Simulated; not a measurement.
With PBE (plane waves, PAW), BaS in the rock salt structure (Fm-3m) relaxes to a = 6.429 Å. Ba has 6 nearest neighbours from 3.21 Å (octahedral); S has 6 nearest neighbours from 3.21 Å (octahedral). Against the elements it lies at -2.13 eV/atom, with no fitted shifts.

The Kohn–Sham gap is 2.23 eV (indirect). The valence maximum lies at Γ and the conduction minimum at X (3 equivalent valleys). Electrons at the band edge weigh 0.34, 0.34, 1.3 mₑ (principal values).

An equation-of-state fit gives a bulk modulus of 417 kbar.

Measured, for comparison: gap (eV) 3.88 [optical gap; below room temperature; 113 K; as given in M J Lucero, T M Henderson, G E Scuseria, Journal of Physics Condensed Matter (2012), arXiv:1111.4515] against 2.23 (no spin–orbit coupling); a (Å) 6.389 [room temperature; as given in M J Lucero, T M Henderson, G E Scuseria, Journal of Physics Condensed Matter (2012), arXiv:1111.4515] against 6.429; ΔH_f (eV/atom) -2.38 [room temperature; 298 K; as given in Yubo Zhang, Daniil A. Kitchaev, Julia Yang et al., npj Computational Materials (2018), doi:10.1038/s41524-018-0065-z] against -2.13. The calculation is for a static lattice.

Symmetry was held in the PBE relaxation. The references are the lowest solids computed at this level, not always the standard phases. Scalar-relativistic: spin–orbit coupling is off unless named, which matters more the heavier the elements.

Potentials: the later of the program's two PAW sets.
